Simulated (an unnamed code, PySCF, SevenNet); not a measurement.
How well does each level of theory give the bulk modulus B0 of rock-salt LiF?

Reference value: 76.3 GPa (measured, 0 K value with the zero-point phonon effect removed; as tabulated in Mejia-Rodriguez and Trickey (2018), arXiv:1807.09216).

Task: What do SevenNet-l3i5, PBE, PBE-D3(BJ), Hartree–Fock, MP2, CCSD(T) give, and how far is each from the reference?

Result: 
```json
[
 {"level (code)": "SevenNet-l3i5", "value (GPa)": "59.3", "cell (Å³/atom)": "8.52", "error (%)": "-22"},
 {"level (code)": "PBE (unnamed code)", "value (GPa)": "67.1", "cell (Å³/atom)": "8.41", "error (%)": "-12.1"},
 {"level (code)": "PBE-D3(BJ) (unnamed code)", "value (GPa)": "74.6", "cell (Å³/atom)": "8.00", "error (%)": "-2.2"},
 {"level (code)": "Hartree–Fock (unnamed code)", "value (GPa)": "77.7", "cell (Å³/atom)": "7.97", "error (%)": "+1.8"},
 {"level (code)": "MP2 (PySCF)", "value (GPa)": "67.7 ± 3", "cell (Å³/atom)": "8.20", "error (%)": "-11.3"},
 {"level (code)": "CCSD(T) (PySCF)", "value (GPa)": "71.3 ± 3", "cell (Å³/atom)": "8.09", "error (%)": "-6.6"}
]
```

By the central values, leaving the ± bars aside: once the reference is moved by up to 1.7 % (a margin picked here for doubts on the reference and the settings) and values within 1.7 % count as equal, the nearest can be Hartree–Fock (+1.8 %) or PBE-D3(BJ) (-2.2 %). Farthest off among them: SevenNet-l3i5 (-22 %). Within 15 %: PBE, PBE-D3(BJ), Hartree–Fock, MP2, CCSD(T).

A ± on a computed value is a rough bar: the spread of its extrapolation, a floor set from checks against published values, or a statistical error. The MP2 and CCSD(T) runs leave the Li 1s shell uncorrelated, and so miss the dispersion between Li⁺ and F⁻; their bars don't cover this, and their differences from the reference aren't those of the full methods. Each level is taken at its own relaxed cell. Cutoffs and k meshes differ between the levels. The unnamed code's density-functional and Hartree–Fock values are scalar-relativistic unless marked +SOC, with PAW data made under PBE.

Machine-learned potentials (SevenNet-l3i5) are trained on DFT data: a solid inside that data is no test of them.

Differences are worked out from the printed values.

The unnamed code is a first-principles code.
